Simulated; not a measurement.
# Computed properties of ZnGa₂Se₄

ZnGa₂Se₄:
```
CELL_PARAMETERS angstrom
     -2.78290     2.78290     5.46801
      2.78290    -2.78290     5.46801
      2.78290     2.78290    -5.46801
ATOMIC_POSITIONS crystal
  Zn 0.50000 0.50000 0.00000
  Ga 0.25000 0.75000 0.50000
  Ga 0.00000 0.00000 0.00000
  Se 0.63159 0.12485 0.02096
  Se 0.87515 0.89611 0.50674
  Se 0.10389 0.61063 0.97904
  Se 0.38937 0.36841 0.49326
```

Space group I-4 (No. 82); conventional cell a = b = 5.5658 Å, c = 10.9360 Å, α = β = γ = 90.00°.

Method: the unnamed program at the r²SCAN level (PAW). The cell and atoms are relaxed at this level. Other levels are named where they apply.

### Cell and energy

```yaml
volume_per_atom: 24.20 Å³
density: 5.10 g/cm³
Formation energy from the elements (no fitted shifts): -772 meV/atom
```

### Electronic structure

```yaml
band_gap: 2.04 eV (direct)
valence_band_maximum: at Γ
conduction_band_minimum: at Γ
```

Measured values beside these (the calculation is for a static lattice, so differences also hold thermal and zero-point effects unless the basis says static lattice):

```tsv
quantity	measured	r²SCAN	basis and source
gap (eV)	2.20	2.04 (no spin–orbit coupling)	temperature not stated; phase assumed; as given in Sangtae Kim, Miso Lee, Changho Hong et al., Scientific Data (2020), doi:10.1038/s41597-020-00723-8
```

The workflow started from a Materials Project entry (that database holds measured and hypothetical structures alike); the Crystallography Open Database copy checked does not list it. Whether it is the stable phase at ambient conditions was not checked. Symmetry was held in the r²SCAN relaxation; its stability against distortions is not shown here. The references are the lowest solids computed at this level, not always the standard phases. Spin–orbit coupling is left out wherever it is not named.

Potentials: the later of the program's two PAW sets.
